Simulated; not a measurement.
Task: KNbO3 (cubic perovskite, space group No. 221) is relaxed with DFT-PBEsol with PAW potentials. What lattice parameters of the conventional cell result?

Result: a = 3.987 Å.

Task: Is it a metal or does it have a gap at this level?

Result: A gap of 1.53 eV, indirect.

Measured, for comparison: a (Å) 4.020 [high temperature; as given in Yubo Zhang, Jianwei Sun, John P. Perdew et al., Physical review. B. (2017), arXiv:1702.04817] against 3.987. The calculation is for a static lattice.

Space group Pm-3m (cubic perovskite). This is a known high-temperature phase of the composition, computed here at zero pressure and temperature. Symmetry was held in the PBEsol relaxation; whether a distortion lowers the energy is not shown. No spin polarisation was allowed. Spin–orbit coupling is left out wherever it is not named.

Potentials: the later of the program's two PAW sets.
